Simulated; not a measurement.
**BH₃+ (doublet): correlated methods under varied settings at distance B1–H3 = 1.050 Å**

What do other methods and options give for BH₃+ (doublet) at this geometry, and how long do they take?

Computed with an electronic-structure code, Gaussian basis. Level: the settings change from run to run.

20 further runs of the same task are left out: 1 for a mislabelled method, 1 for a known fault of the program, 15 that didn't finish, 3 set aside as unsound or not needed.

## (1) What is computed

The geometry derives from a PBE0/def2-TZVP stationary point (not a proven minimum). One bond is set to the value named and the two fragments are kept rigid.

4 atoms, charge 1, spin multiplicity 2.

Atoms are counted from 1 here; the program's logs count them from 0.

Bond lengths: B1–H2 1.276 Å, B1–H3 1.050 Å, B1–H4 1.276 Å. Angles: H2–B1–H3 145.8°, H2–B1–H4 68.5°, H3–B1–H4 145.8°.

Geometry (Å):

```xyz
4

B     0.0000    0.0000    0.0772
H     0.0000    0.7178   -0.9776
H     0.0000    0.0000    1.1272
H     0.0000   -0.7178   -0.9776
```

## (2) MRCISD+Q(5,7)/def2-SVP

Contents of in.yaml:

```yaml
crystal:
  periodic: [false, false, false]
  atoms:
    - {symbol: B, position_ang: [0.000000, 0.000000, 0.077190]}
    - {symbol: H, position_ang: [0.000000, 0.717784, -0.977556]}
    - {symbol: H, position_ang: [0.000000, 0.000000, 1.127190]}
    - {symbol: H, position_ang: [0.000000, -0.717784, -0.977556]}
basis:
  gaussian: {orbitals: def2-SVP}
total_charge: 1
magnetization: {spin_polarized: false, initial_magnetization: 1}
correlation: {method: fic_mrcisd_q, electrons: outside_noble_gas, active_space: {window: {electrons: 5, orbitals: 7}}}
```

Command:

```sh
> dft run in.yaml --threads 1 --pin off --events-out ev --progress --plain --max-ram 2393MiB
```

What it wrote:

```text
Functional definition: HF
  name "HF"
  cite "Fock, Z. Phys. 61, 126 (1930) doi:10.1007/BF01340294"
  parent pbe
  exchange = exact_x
  correlation = 0
301 factors; integrals over basis functions are off by at most 1.3e-3 eV
mean field evaluation 1: about -705.5201 eV, gradient 9.1e0 eV
mean field evaluation 2: about -705.5203 eV, gradient 9.1e0 eV
mean field evaluation 4: about -705.9339 eV, gradient 2.9e-1 eV
mean field evaluation 8: about -705.9345 eV, gradient 1.7e-5 eV
mean field -705.93446648 eV, -25.9426131437 hartree, gradient 1.2e-6 eV, S^2 0.750000; 0 other end points of the search recorded, 0 dependent functions left out
reference -705.93446648 eV, -25.9426131437 hartree; 4, 3 occupied and 25, 26 virtual orbitals, 301 factors
state -707.21890907 eV, -25.9898155383 hartree
contracted CI cycle   1: correlation 0.00000000 eV, 0.0000000000 hartree, residual 9.40e0 eV
contracted CI cycle   2: correlation -1.18080400 eV, -0.0433937465 hartree, residual 2.09e0 eV
contracted CI cycle   3: correlation -1.23759992 eV, -0.0454809580 hartree, residual 5.07e-1 eV
contracted CI cycle   4: correlation -1.24122217 eV, -0.0456140735 hartree, residual 1.43e-1 eV
contracted CI cycle   5: correlation -1.24147569 eV, -0.0456233900 hartree, residual 3.80e-2 eV
contracted CI cycle   6: correlation -1.24149389 eV, -0.0456240588 hartree, residual 1.01e-2 eV
contracted CI cycle   7: correlation -1.24149505 eV, -0.0456241014 hartree, residual 2.65e-3 eV
contracted CI cycle   8: correlation -1.24149512 eV, -0.0456241041 hartree, residual 6.19e-4 eV
state -707.21890907 eV, -25.9898155383 hartree; corrected -708.48622813 eV, -26.0363886546 hartree
Total energy: -708.48622813 eV, -26.0363886546 hartree
```

Run time: 0.87 s. Hardware: 1 thread of Arm Neoverse V2, shared host.

From the report: 194 determinants; active occupations 1.98, 1.97, 1.00, 0.02, 0.02, 0.01, 0.01.

## (3) BCCD(T) on ROHF/6-31++G**

in.yaml: that of step 2 with these lines changed.

```diff
@@ -8,5 +8,5 @@
 basis:
-  gaussian: {orbitals: def2-SVP}
+  gaussian: {orbitals: "6-31++G**"}
 total_charge: 1
 magnetization: {spin_polarized: false, initial_magnetization: 1}
-correlation: {method: fic_mrcisd_q, electrons: outside_noble_gas, active_space: {window: {electrons: 5, orbitals: 7}}}
+correlation: {method: bccd_t, electrons: outside_noble_gas}
```

Launched as before.

What it wrote:

```text
Functional definition: HF
  name "HF"
  cite "Fock, Z. Phys. 61, 126 (1930) doi:10.1007/BF01340294"
  parent pbe
  exchange = exact_x
  correlation = 0
335 factors; integrals over basis functions are off by at most 1.3e-3 eV
mean field evaluation 1: about -706.1074 eV, gradient 1.0e1 eV
mean field evaluation 2: about -706.1082 eV, gradient 1.0e1 eV
mean field evaluation 4: about -706.5773 eV, gradient 3.8e-1 eV
mean field evaluation 8: about -706.5782 eV, gradient 1.2e-4 eV
mean field evaluation 16: about -706.5782 eV, gradient 9.8e-7 eV
mean field -706.57817973 eV, -25.9662691690 hartree, gradient 9.8e-7 eV, S^2 0.750000; 0 other end points of the search recorded, 0 dependent functions left out
1 core orbitals not correlated: weight in the atoms' cores, before any rotation towards them, 1.000 or more for the frozen orbitals, at most 0.000 for the correlated occupied ones
reference -706.57817973 eV, -25.9662691690 hartree; 3, 2 occupied and 33, 34 virtual orbitals, 335 factors
second order -1.96684988 eV of doubles, -0.06167234 eV of singles
cycle   1  -2.40056753 eV  change   -3.7e-1 eV  update   3.9e-2
cycle   2  -2.52451005 eV  change   -1.2e-1 eV  update   1.4e-2
cycle   3  -2.52796631 eV  change   -3.5e-3 eV  update   3.3e-3
cycle   4  -2.52799751 eV  change   -3.1e-5 eV  update   8.8e-4
cycle   5  -2.52787581 eV  change    1.2e-4 eV  update   2.4e-4
cycle   6  -2.52792450 eV  change   -4.9e-5 eV  update   7.4e-5
cycle   7  -2.52795326 eV  change   -2.9e-5 eV  update   2.2e-5
cycle   8  -2.52794945 eV  change    3.8e-6 eV  update   5.9e-6
perturbative correction -0.03496491 eV, -0.0012849367 hartree
Total energy: -709.14109409 eV, -26.0604545346 hartree
```

It took 0.42 s on 1 thread of Arm Neoverse V2, shared host.

From the report: correlation -2.5629 eV; largest double amplitude 0.04.

## (4) HF/aug-cc-pVDZ

in.yaml: that of step 3 with these lines changed.

```diff
@@ -8,5 +8,6 @@
 basis:
-  gaussian: {orbitals: "6-31++G**"}
+  gaussian: {orbitals: aug-cc-pVDZ, fitting: {mean_field: def2-universal-jkfit}}
 total_charge: 1
-magnetization: {spin_polarized: false, initial_magnetization: 1}
-correlation: {method: bccd_t, electrons: outside_noble_gas}
+magnetization: {spin_polarized: true, initial_magnetization: 1}
+hamiltonian: {xc: hf}
+output: {forces: true, orbitals: {seedname: orbitals}}
```

Launched as before.

What it wrote:

```text
Functional definition: HF
  name "HF"
  cite "Fock, Z. Phys. 61, 126 (1930) doi:10.1007/BF01340294"
  parent pbe
  exchange = exact_x
  correlation = 0
129 factors; integrals over basis functions are off by at most 3.1e-1 eV
mean field evaluation 1: about -706.1534 eV, gradient 7.9e0 eV
mean field evaluation 2: about -706.6562 eV, gradient 2.1e0 eV
mean field evaluation 4: about -706.7070 eV, gradient 1.7e-1 eV
mean field -706.70766429 eV, -25.9710276390 hartree, gradient 1.2e-5 eV, S^2 0.759404; 0 other end points of the search recorded, 0 dependent functions left out
the calculation of the forces begins
reference -706.70766429 eV, -25.9710276390 hartree; 4, 3 occupied and 46, 47 virtual orbitals, 129 factors
Total energy: -706.70766429 eV, -25.9710276390 hartree
Atom 0 at     0.000000     0.000000     0.077190 Å, force    -0.000000     0.000000    -5.005254 eV/Å
Atom 1 at     0.000000     0.717784    -0.977556 Å, force     0.000000     0.076567     0.077669 eV/Å
Atom 2 at     0.000000     0.000000     1.127190 Å, force     0.000000    -0.000000     4.849917 eV/Å
Atom 3 at     0.000000    -0.717784    -0.977556 Å, force    -0.000000    -0.076567     0.077669 eV/Å
Dipole moment:    -0.000000    -0.000000    -0.232245 e Å
```

Wall time 0.09 s (1 thread of Arm Neoverse V2, shared host).

From the report: ⟨S²⟩ of the determinant 0.759 (pure doublet: 0.75).

## (5) BCCD(T) on UHF/aug-cc-pVDZ

in.yaml: that of step 4 with these lines changed.

```diff
@@ -8,6 +8,6 @@
 basis:
-  gaussian: {orbitals: aug-cc-pVDZ, fitting: {mean_field: def2-universal-jkfit}}
+  gaussian: {orbitals: aug-cc-pVDZ}
 total_charge: 1
 magnetization: {spin_polarized: true, initial_magnetization: 1}
-hamiltonian: {xc: hf}
-output: {forces: true, orbitals: {seedname: orbitals}}
+correlation: {method: bccd_t, electrons: all}
+scf: {omitted_lower_state_checks: [cluster_reference]}
```

Same command.

What it wrote:

```text
Functional definition: HF
  name "HF"
  cite "Fock, Z. Phys. 61, 126 (1930) doi:10.1007/BF01340294"
  parent pbe
  exchange = exact_x
  correlation = 0
these checks for a lower state are left out or cut short: cluster_reference
480 factors; integrals over basis functions are off by at most 1.4e-3 eV
mean field evaluation 1: about -706.1548 eV, gradient 7.9e0 eV
mean field evaluation 2: about -706.1534 eV, gradient 7.9e0 eV
mean field evaluation 4: about -706.7036 eV, gradient 5.0e-1 eV
mean field evaluation 8: about -706.7077 eV, gradient 5.8e-4 eV
mean field -706.70772181 eV, -25.9710297529 hartree, gradient 2.3e-6 eV, S^2 0.759409; 0 other end points of the search recorded, 0 dependent functions left out
reference -706.70772181 eV, -25.9710297529 hartree; 4, 3 occupied and 46, 47 virtual orbitals, 480 factors
second order -1.94327037 eV of doubles, -0.00000000 eV of singles
cycle   1  -2.34946958 eV  change   -4.1e-1 eV  update   4.3e-2
cycle   2  -2.50285266 eV  change   -1.5e-1 eV  update   1.6e-2
cycle   3  -2.50502806 eV  change   -2.2e-3 eV  update   4.0e-3
cycle   4  -2.50560432 eV  change   -5.8e-4 eV  update   1.1e-3
cycle   5  -2.50536496 eV  change    2.4e-4 eV  update   3.3e-4
cycle   6  -2.50535577 eV  change    9.2e-6 eV  update   9.5e-5
cycle   7  -2.50540508 eV  change   -4.9e-5 eV  update   2.6e-5
cycle   8  -2.50539757 eV  change    7.5e-6 eV  update   7.5e-6
cycle   9  -2.50539524 eV  change    2.3e-6 eV  update   2.5e-6
perturbative correction -0.03702586 eV, -0.0013606752 hartree
Total energy: -709.25014291 eV, -26.0644620048 hartree
Checks for a lower state left out: cluster_reference
```

It took 0.9 s on 1 thread of Arm Neoverse V2, shared host.

From the report: ⟨S²⟩ of the determinant 0.759 (pure doublet: 0.75); correlation -2.5424 eV; largest double amplitude 0.04.

## (6) CCSD/def2-TZVP

in.yaml: that of step 5 with these lines changed.

```diff
@@ -8,6 +8,7 @@
 basis:
-  gaussian: {orbitals: aug-cc-pVDZ}
+  gaussian: {orbitals: def2-TZVP}
 total_charge: 1
 magnetization: {spin_polarized: true, initial_magnetization: 1}
-correlation: {method: bccd_t, electrons: all}
-scf: {omitted_lower_state_checks: [cluster_reference]}
+hamiltonian: {xc: {name: r2SCAN}}
+correlation: {method: ccsd, electrons: all}
+output: {forces: true}
```

Launched as before.

What it wrote:

```text
Functional definition: r2SCAN
  name "r2SCAN"
  cite "Furness, Kaplan, Ning, Perdew & Sun, J. Phys. Chem. Lett. 11, 8208 (2020) doi:10.1021/acs.jpclett.0c02405"
  cite "Furness, Kaplan, Ning, Perdew & Sun, J. Phys. Chem. Lett. 11, 9248 (2020) doi:10.1021/acs.jpclett.0c03077"
  parent r2scan
  parameter k0 = 0.174
  parameter k1 = 0.065
  parameter a1 = 4.9479
  exchange = r2scan_x(k0 = k0, k1 = k1, a1 = a1)
  correlation = r2scan_c
341 factors; integrals over basis functions are off by at most 1.6e-3 eV
mean field evaluation 1: about -710.1296 eV, gradient 1.3e1 eV
mean field evaluation 2: about -710.1269 eV, gradient 1.3e1 eV
mean field evaluation 4: about -711.3417 eV, gradient 6.4e-1 eV
mean field evaluation 8: about -711.3446 eV, gradient 3.8e-3 eV
mean field evaluation 16: about -711.3446 eV, gradient 2.1e-6 eV
mean field -711.34461525 eV, -26.1414324438 hartree, gradient 2.1e-6 eV, S^2 0.755700; 0 other end points of the search recorded, 0 dependent functions left out
reference -706.82930902 eV, -25.9754980002 hartree; 4, 3 occupied and 45, 46 virtual orbitals, 341 factors
second order -2.63826260 eV of doubles, -0.07880446 eV of singles
cycle   1  -3.11949097 eV  change   -4.0e-1 eV  update   4.0e-2
cycle   2  -3.25769050 eV  change   -1.4e-1 eV  update   1.4e-2
cycle   3  -3.26022989 eV  change   -2.5e-3 eV  update   2.9e-3
cycle   4  -3.26074389 eV  change   -5.1e-4 eV  update   8.4e-4
cycle   5  -3.26070256 eV  change    4.1e-5 eV  update   3.3e-4
cycle   6  -3.26071258 eV  change   -1.0e-5 eV  update   8.6e-5
cycle   7  -3.26073963 eV  change   -2.7e-5 eV  update   2.0e-5
cycle   8  -3.26073706 eV  change    2.6e-6 eV  update   5.7e-6
cycle   9  -3.26073614 eV  change    9.2e-7 eV  update   1.6e-6
the calculation of the forces begins
Total energy: -710.09004515 eV, -26.0953278431 hartree
Atom 0 at     0.000000     0.000000     0.077190 Å, force     0.000000     0.000000    -4.779701 eV/Å
Atom 1 at     0.000000     0.717784    -0.977556 Å, force    -0.000000    -0.031427     0.120155 eV/Å
Atom 2 at     0.000000     0.000000     1.127190 Å, force    -0.000000    -0.000000     4.539392 eV/Å
Atom 3 at     0.000000    -0.717784    -0.977556 Å, force     0.000000     0.031427     0.120155 eV/Å
Dipole moment:     0.000000     0.000000    -0.238887 e Å
```

Run time: 3 s. Hardware: 1 thread of Arm Neoverse V2, shared host.

From the report: ⟨S²⟩ of the determinant 0.756 (pure doublet: 0.75); correlation -3.2607 eV; T1 0.010; largest double amplitude 0.04. The orbitals are Kohn-Sham ones, so correlation energy and T1 don't compare with those on Hartree-Fock orbitals.

## (7) The runs in one table

Where basis and cores are those of an earlier FCI/aug-cc-pVDZ run (-709.2059 eV), and the state is the same kind, the miss against it is given.

```csv
level,correlated,functions,energy (eV),from FCI (meV),time
"MRCISD+Q(5,7)/def2-SVP",outside noble gas,29,-708.4862,,0.87 s
BCCD(T) on ROHF/6-31++G**,outside noble gas,37,-709.1411,,0.42 s
HF/aug-cc-pVDZ,,50,-706.7077,2498.2,0.09 s
BCCD(T) on UHF/aug-cc-pVDZ,all,50,-709.2501,,0.9 s
CCSD/def2-TZVP (on r2SCAN orbitals),all,49,-710.0900,,3 s
```

## (8) Results

| quantity | value |
| --- | --- |
| runs | 5 |
| quickest | HF/aug-cc-pVDZ, 0.09 s |
| slowest | CCSD/def2-TZVP (on r2SCAN orbitals), 3 s |

Total energies in different bases, with other cores or another treatment of relativity can't be set against each other. CCSD/def2-TZVP (on r2SCAN orbitals) took 33 times as long as HF/aug-cc-pVDZ; the jobs differ in more than the method. Hartree-Fock, CASSCF and CASCI lack dynamic correlation by design.
